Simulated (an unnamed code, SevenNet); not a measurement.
For bcc Na, the machine-learned potential SevenNet-l3i5 (trained on PBE and PBE+U data) gives:

```
Property              Result
------------------  --------
lattice constant a   4.188 Å
bulk modulus        6.87 GPa
```

What does Hartree–Fock (unnamed code, plane waves, PAW) give for the same quantities?


- lattice constant a: 4.510 Å (increases by 7.7 %)
- bulk modulus: 5.09 GPa (decreases by 26 %)

For comparison: lattice constant a 4.214 Å (measured, static lattice: zero-point anharmonic expansion removed, our sources range from 4.207 to 4.214; as tabulated in Mejia-Rodriguez and Trickey (2018), arXiv:1807.09216); bulk modulus 7.9 GPa (measured, 0 K value with the zero-point phonon effect removed, our sources range from 7.63 to 7.91; as tabulated in Mejia-Rodriguez and Trickey (2018), arXiv:1807.09216).

Changes are worked out from the printed values.

Unless a cell is named, each level is at its own relaxed cell (SevenNet-l3i5 36.72, Hartree–Fock 45.88 Å³/atom).

Caveats: Hartree–Fock's cell is over a tenth larger in volume than the measured one, though both are bcc: it leaves out electron correlation, which helps to bind the metal. The unnamed code's density-functional and Hartree–Fock values are scalar-relativistic unless marked +SOC, with PAW data made under PBE.
